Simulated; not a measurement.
Question: LaAlO3 (cubic perovskite, Pm-3m) is relaxed with the unnamed program at the PBEsol level (PAW). What lattice parameters of the conventional cell result?

Answer: a = 3.772 Å.

Question: Is it a metal or does it have a gap at this level?

Answer: A gap of 3.45 eV, indirect.

Measured, for comparison: a (Å) 3.810 [high temperature; as given in Fedwa El-Mellouhi, Edward N. Brothers, Melissa J. Lucero et al., Physical Review B (2013), arXiv:1211.6371] against 3.772. The calculation is for a static lattice.

This is a known high-temperature phase of the composition, computed here at zero pressure and temperature. The PBEsol relaxation kept the symmetry of its start. At this level the phase is dynamically unstable (imaginary phonons). Spin–orbit coupling is left out wherever it is not named.

Potentials: the earlier of the program's two PAW sets. The files were generated under PBE; for other functionals the program regenerates the frozen cores, and for LDA and PBEsol the local potential too.
